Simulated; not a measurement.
# BNH (quartet): correlated methods under varied settings at distance B1–H3 = 1.061 Å

What do other methods and options give for BNH (quartet) at this geometry, and how long do they take?

Program: an electronic-structure code, Gaussian basis. Level of theory: the settings change from run to run. These are calculated values, not measurements.

17 further runs of the same task are left out: 12 that didn't finish, 5 set aside as unsound or not needed.

### 1 The system

The geometry derives from a PBE0/def2-TZVP stationary point (not a proven minimum). One bond is set to the value named and the two fragments are kept rigid.

3 atoms, charge 0, spin multiplicity 4.

Atoms are counted from 1 here; the program's logs count them from 0.

Bond lengths: B1–N2 1.503 Å, B1–H3 1.061 Å. Angles: N2–B1–H3 117.0°.

### 2 HF/6-31G

in.yaml reads:

```yaml
crystal:
  periodic: [false, false, false]
  atoms:
    - {symbol: B, position_ang: [0.000000, -0.180742, 0.776407]}
    - {symbol: N, position_ang: [0.000000, 0.091911, -0.701582]}
    - {symbol: H, position_ang: [0.000000, 0.661379, 1.421817]}
basis:
  gaussian: {orbitals: 6-31G}
magnetization: {spin_polarized: false, initial_magnetization: 3}
hamiltonian: {xc: hf}
output: {orbitals: {seedname: orbitals}}
```

Started as:

```
> dft run in.yaml --threads 1 --pin off --events-out ev --progress --plain --max-ram 2393MiB
```

Output:

```text
Functional definition: HF
  name "HF"
  cite "Fock, Z. Phys. 61, 126 (1930) doi:10.1007/BF01340294"
  parent pbe
  exchange = exact_x
  correlation = 0
290 factors; integrals over basis functions are off by at most 1.9e-4 eV
mean field evaluation 1: about -2162.8350 eV, gradient 1.1e1 eV
mean field evaluation 2: about -2162.8350 eV, gradient 1.1e1 eV
mean field evaluation 4: about -2164.0907 eV, gradient 1.1e0 eV
mean field evaluation 8: about -2164.1227 eV, gradient 1.6e-1 eV
mean field evaluation 16: about -2161.3913 eV, gradient 9.0e0 eV
mean field evaluation 32: about -2161.3907 eV, gradient 9.0e0 eV
mean field -2164.12446969 eV, -79.5301073647 hartree, gradient 2.7e-5 eV, S^2 3.750000; 0 other end points of the search recorded, 0 dependent functions left out
reference -2164.12446969 eV, -79.5301073647 hartree; 8, 5 occupied and 12, 15 virtual orbitals, 290 factors
Total energy: -2164.12446969 eV, -79.5301073647 hartree
```

It took 0.12 s on 1 thread of Arm Neoverse V1, shared host.

### 3 CASCI(5,4)/def2-SVP

Edit in.yaml of step 2 so:

```diff
@@ -7,5 +7,5 @@
 basis:
-  gaussian: {orbitals: 6-31G}
+  gaussian: {orbitals: def2-SVP}
 magnetization: {spin_polarized: false, initial_magnetization: 3}
-hamiltonian: {xc: hf}
-output: {orbitals: {seedname: orbitals}}
+correlation: {active_space: {window: {electrons: 5, orbitals: 4}, fixed_orbitals: true}}
+output: {forces: true}
```

Launched as before.

Output:

```text
Functional definition: HF
  name "HF"
  cite "Fock, Z. Phys. 61, 126 (1930) doi:10.1007/BF01340294"
  parent pbe
  exchange = exact_x
  correlation = 0
338 factors; integrals over basis functions are off by at most 1.1e-3 eV
mean field evaluation 1: about -2161.6222 eV, gradient 1.1e1 eV
mean field evaluation 2: about -2161.6237 eV, gradient 1.1e1 eV
mean field evaluation 4: about -2162.9389 eV, gradient 1.4e0 eV
mean field evaluation 8: about -2162.9809 eV, gradient 2.0e-1 eV
mean field -2162.98326397 eV, -79.4881688283 hartree, gradient 2.1e-6 eV, S^2 3.750000; 0 other end points of the search recorded, 0 dependent functions left out
reference -2162.98326397 eV, -79.4881688283 hartree; 8, 5 occupied and 25, 28 virtual orbitals, 338 factors
state -2162.98326397 eV, -79.4881688283 hartree
the calculation of the forces begins
mean field evaluation 16: about -2162.9816 eV, gradient 2.2e-2 eV
Total energy: -2162.98326397 eV, -79.4881688283 hartree
Atom 0 at     0.000000    -0.180742     0.776407 Å, force    -0.000000    -3.695847    -3.270329 eV/Å
Atom 1 at     0.000000     0.091911    -0.701582 Å, force    -0.000000    -0.168055     0.020772 eV/Å
Atom 2 at     0.000000     0.661379     1.421817 Å, force     0.000000     3.863901     3.249557 eV/Å
Dipole moment:    -0.000000     0.001951     0.257673 e Å
```

It took 0.52 s on 1 thread of Arm Neoverse V1, shared host.

From the report: 3 determinants; active occupations 2.00, 1.00, 1.00, 1.00. With so small a space the active step adds no correlation: the energy is the mean field's.

### 4 BCCD(T) on ROHF/6-31++G**

in.yaml reads:

```yaml
crystal:
  periodic: [false, false, false]
  atoms:
    - {symbol: B, position_ang: [0.000000, -0.180742, 0.776407]}
    - {symbol: N, position_ang: [0.000000, 0.091911, -0.701582]}
    - {symbol: H, position_ang: [0.000000, 0.661379, 1.421817]}
basis:
  gaussian: {orbitals: "6-31++G**"}
magnetization: {spin_polarized: false, initial_magnetization: 3}
hamiltonian: {pseudopotentials: {relativity: none}}
correlation: {method: bccd_t, electrons: all}
accuracy: high
scf: {omitted_lower_state_checks: [cluster_reference]}
output: {forces: true}
```

Same command.

Output:

```text
Functional definition: HF
  name "HF"
  cite "Fock, Z. Phys. 61, 126 (1930) doi:10.1007/BF01340294"
  parent pbe
  exchange = exact_x
  correlation = 0
these checks for a lower state are left out or cut short: cluster_reference
825 factors; integrals over basis functions are off by at most 3.4e-9 eV
mean field evaluation 1: about -2163.4885 eV, gradient 1.1e1 eV
mean field evaluation 2: about -2163.4901 eV, gradient 1.1e1 eV
mean field evaluation 4: about -2164.9189 eV, gradient 1.6e0 eV
mean field evaluation 8: about -2164.9702 eV, gradient 2.7e-1 eV
mean field evaluation 16: about -2164.8273 eV, gradient 2.2e0 eV
mean field -2164.97410358 eV, -79.5613308346 hartree, gradient 5.3e-8 eV, S^2 3.750000; 2 other end points of the search recorded, 0 dependent functions left out
reference -2164.97410358 eV, -79.5613308346 hartree; 8, 5 occupied and 36, 39 virtual orbitals, 825 factors
second order -4.46670914 eV of doubles, -0.10591204 eV of singles
cycle   1  -5.15042262 eV  change   -5.8e-1 eV  update   5.4e-2
cycle   2  -5.32628442 eV  change   -1.8e-1 eV  update   2.1e-2
cycle   3  -5.34973574 eV  change   -2.3e-2 eV  update   1.1e-2
cycle   4  -5.34411246 eV  change    5.6e-3 eV  update   5.2e-3
cycle   5  -5.34447905 eV  change   -3.7e-4 eV  update   2.5e-3
cycle   6  -5.34498083 eV  change   -5.0e-4 eV  update   1.7e-3
cycle   7  -5.34497181 eV  change    9.0e-6 eV  update   1.2e-3
cycle   8  -5.34494368 eV  change    2.8e-5 eV  update   6.0e-4
cycle   9  -5.34483586 eV  change    1.1e-4 eV  update   2.9e-4
cycle  10  -5.34489117 eV  change   -5.5e-5 eV  update   1.3e-4
cycle  11  -5.34492391 eV  change   -3.3e-5 eV  update   5.9e-5
cycle  12  -5.34490340 eV  change    2.1e-5 eV  update   2.4e-5
cycle  13  -5.34489018 eV  change    1.3e-5 eV  update   1.0e-5
cycle  14  -5.34488275 eV  change    7.4e-6 eV  update   4.8e-6
cycle  15  -5.34488187 eV  change    8.8e-7 eV  update   2.1e-6
cycle  16  -5.34488226 eV  change   -3.9e-7 eV  update   9.4e-7
cycle  17  -5.34488223 eV  change    3.5e-8 eV  update   3.9e-7
cycle  18  -5.34488216 eV  change    6.3e-8 eV  update   1.8e-7
cycle  19  -5.34488212 eV  change    4.1e-8 eV  update   1.0e-7
cycle  20  -5.34488216 eV  change   -4.0e-8 eV  update   6.5e-8
cycle  21  -5.34488218 eV  change   -2.0e-8 eV  update   4.5e-8
cycle  22  -5.34488219 eV  change   -1.1e-8 eV  update   3.4e-8
cycle  23  -5.34488220 eV  change   -3.4e-9 eV  update   2.6e-8
cycle  24  -5.34488219 eV  change    3.0e-9 eV  update   2.0e-8
cycle  25  -5.34488210 eV  change    9.6e-8 eV  update   5.2e-8
cycle  26  -5.34488209 eV  change    1.1e-8 eV  update   2.0e-8
cycle  27  -5.34488208 eV  change    5.8e-9 eV  update   9.6e-9
cycle  28  -5.34488208 eV  change   6.3e-10 eV  update   5.3e-9
cycle  29  -5.34488208 eV  change    1.1e-9 eV  update   2.4e-9
cycle  30  -5.34488208 eV  change  -1.1e-10 eV  update   1.1e-9
perturbative correction -0.12194794 eV, -0.0044815040 hartree
the calculation of the forces begins
Total energy: -2170.44093360 eV, -79.7622331322 hartree
Atom 0 at     0.000000    -0.180742     0.776407 Å, force     0.000000    -3.615330    -2.385003 eV/Å
Atom 1 at     0.000000     0.091911    -0.701582 Å, force    -0.000000     0.014127    -0.517873 eV/Å
Atom 2 at     0.000000     0.661379     1.421817 Å, force     0.000000     3.601203     2.902876 eV/Å
Dipole moment:    -0.000000     0.022016     0.223918 e Å
Checks for a lower state left out: cluster_reference
```

It took 21 s on 1 thread of Arm Neoverse V1, shared host; peak memory 0.35 GiB.

From the report: correlation -5.4668 eV; largest double amplitude 0.02.

### 5 NEVPT4(SD)(9,8)/6-31G

in.yaml reads:

```yaml
crystal:
  periodic: [false, false, false]
  atoms:
    - {symbol: B, position_ang: [0.000000, -0.180742, 0.776407]}
    - {symbol: N, position_ang: [0.000000, 0.091911, -0.701582]}
    - {symbol: H, position_ang: [0.000000, 0.661379, 1.421817]}
basis:
  gaussian: {orbitals: 6-31G}
magnetization: {spin_polarized: false, initial_magnetization: 3}
hamiltonian: {pseudopotentials: {relativity: none}}
correlation: {method: fic_nevpt4_sd, electrons: valence, active_space: {window: {electrons: 9, orbitals: 8}}}
scf: {lower_state_search: full}
```

Launched as before.

Output:

```text
Functional definition: HF
  name "HF"
  cite "Fock, Z. Phys. 61, 126 (1930) doi:10.1007/BF01340294"
  parent pbe
  exchange = exact_x
  correlation = 0
290 factors; integrals over basis functions are off by at most 1.9e-4 eV
mean field evaluation 1: about -2162.8350 eV, gradient 1.1e1 eV
mean field evaluation 2: about -2162.8350 eV, gradient 1.1e1 eV
mean field evaluation 4: about -2164.0907 eV, gradient 1.1e0 eV
mean field evaluation 8: about -2164.1227 eV, gradient 1.6e-1 eV
mean field evaluation 16: about -2163.9943 eV, gradient 1.7e0 eV
mean field evaluation 32: about -2129.5521 eV, gradient 6.4e1 eV
mean field evaluation 64: about -2155.9113 eV, gradient 4.1e1 eV
mean field evaluation 96: about -2164.1196 eV, gradient 9.5e-1 eV
mean field evaluation 128: about -2164.1245 eV, gradient 7.2e-3 eV
mean field -2164.12446969 eV, -79.5301073647 hartree, gradient 2.0e-6 eV, S^2 3.750000; 9 other end points of the search recorded, 0 dependent functions left out
reference -2164.12446969 eV, -79.5301073647 hartree; 8, 5 occupied and 12, 15 virtual orbitals, 290 factors
state -2165.15951493 eV, -79.5681445760 hartree
state -2165.15951493 eV, -79.5681445760 hartree; corrected -2167.02708579 eV, -79.6367765390 hartree
Total energy: -2167.02708579 eV, -79.6367765390 hartree
```

Wall time 4.1 s (1 thread of Arm Neoverse V1, shared host).

From the report: 792 determinants; active occupations 2.00, 1.99, 1.97, 1.00, 1.00, 0.99, 0.03, 0.02.

### 6 CCSDT on ROHF/def2-SVP

in.yaml reads:

```yaml
crystal:
  periodic: [false, false, false]
  atoms:
    - {symbol: B, position_ang: [0.000000, -0.180742, 0.776407]}
    - {symbol: N, position_ang: [0.000000, 0.091911, -0.701582]}
    - {symbol: H, position_ang: [0.000000, 0.661379, 1.421817]}
basis:
  gaussian: {orbitals: def2-SVP}
magnetization: {spin_polarized: false, initial_magnetization: 3}
correlation: {method: ccsdt, electrons: valence}
output: {forces: true}
```

Launched as before.

Output:

```text
Functional definition: HF
  name "HF"
  cite "Fock, Z. Phys. 61, 126 (1930) doi:10.1007/BF01340294"
  parent pbe
  exchange = exact_x
  correlation = 0
597 factors; integrals over basis functions are off by at most 1.6e-7 eV
mean field evaluation 1: about -2161.6222 eV, gradient 1.1e1 eV
mean field evaluation 2: about -2161.6237 eV, gradient 1.1e1 eV
mean field evaluation 4: about -2162.9390 eV, gradient 1.4e0 eV
mean field evaluation 8: about -2162.9810 eV, gradient 2.0e-1 eV
mean field evaluation 16: about -2162.8071 eV, gradient 4.8e0 eV
mean field evaluation 32: about -2161.3083 eV, gradient 1.9e-1 eV
mean field evaluation 64: about -2160.5766 eV, gradient 1.1e-1 eV
mean field evaluation 96: about -2160.5747 eV, gradient 2.6e-3 eV
mean field -2162.98328076 eV, -79.4881694453 hartree, gradient 2.1e-6 eV, S^2 3.750000; 5 other end points of the search recorded, 0 dependent functions left out
mean field evaluation 128: about -2162.1507 eV, gradient 5.6e0 eV
determinant -2162.98328076 eV, -79.4881694453 hartree, with singles and doubles -2167.97480737 eV, -79.6716046647 hartree
determinant -2161.30806960 eV, -79.4266065705 hartree, with singles and doubles -2166.57278506 eV, -79.6200812952 hartree
determinant -2160.57669808 eV, -79.3997291629 hartree, with singles and doubles -2165.75139651 eV, -79.5898958228 hartree
determinant -2160.57467631 eV, -79.3996548644 hartree, with singles and doubles -2165.92592807 eV, -79.5963097394 hartree
2 core orbitals not correlated: weight in the atoms' cores, before any rotation towards them, 1.000 or more for the frozen orbitals, at most 0.000 for the correlated occupied ones
reference -2162.98328076 eV, -79.4881694453 hartree; 6, 3 occupied and 25, 28 virtual orbitals, 597 factors
second order -4.10621388 eV of doubles, -0.10378415 eV of singles
cycle   1  -4.77898257 eV  change   -5.7e-1 eV  update   5.7e-2
cycle   2  -5.04607008 eV  change   -2.7e-1 eV  update   2.5e-2
cycle   3  -5.11177065 eV  change   -6.6e-2 eV  update   1.5e-2
cycle   4  -5.11259438 eV  change   -8.2e-4 eV  update   7.6e-3
cycle   5  -5.11367625 eV  change   -1.1e-3 eV  update   4.2e-3
cycle   6  -5.11630997 eV  change   -2.6e-3 eV  update   2.8e-3
cycle   7  -5.11648085 eV  change   -1.7e-4 eV  update   1.9e-3
cycle   8  -5.11746829 eV  change   -9.9e-4 eV  update   1.2e-3
cycle   9  -5.11790489 eV  change   -4.4e-4 eV  update   6.0e-4
cycle  10  -5.11753766 eV  change    3.7e-4 eV  update   3.2e-4
cycle  11  -5.11769782 eV  change   -1.6e-4 eV  update   1.7e-4
cycle  12  -5.11772472 eV  change   -2.7e-5 eV  update   9.2e-5
cycle  13  -5.11773972 eV  change   -1.5e-5 eV  update   4.4e-5
cycle  14  -5.11773585 eV  change    3.9e-6 eV  update   2.8e-5
cycle  15  -5.11771293 eV  change    2.3e-5 eV  update   1.8e-5
cycle  16  -5.11770290 eV  change    1.0e-5 eV  update   1.1e-5
cycle  17  -5.11770293 eV  change   -2.7e-8 eV  update   6.5e-6
cycle  18  -5.11770756 eV  change   -4.6e-6 eV  update   3.6e-6
cycle  19  -5.11770995 eV  change   -2.4e-6 eV  update   1.9e-6
cycle  20  -5.11771049 eV  change   -5.4e-7 eV  update   1.1e-6
cycle  21  -5.11771018 eV  change    3.0e-7 eV  update   6.2e-7
the calculation of the forces begins
Total energy: -2168.10099094 eV, -79.6762418255 hartree
Atom 0 at     0.000000    -0.180742     0.776407 Å, force    -0.000000    -4.089989    -2.861856 eV/Å
Atom 1 at     0.000000     0.091911    -0.701582 Å, force    -0.000000    -0.007336    -0.430696 eV/Å
Atom 2 at     0.000000     0.661379     1.421817 Å, force     0.000000     4.097326     3.292551 eV/Å
Dipole moment:    -0.000000     0.028266     0.177541 e Å
```

It took 41 s on 1 thread of Arm Neoverse V1, shared host; peak memory 0.42 GiB.

From the report: correlation -5.1177 eV; T1 0.023; largest double amplitude 0.03.

(Continued in part 2 of 2.)
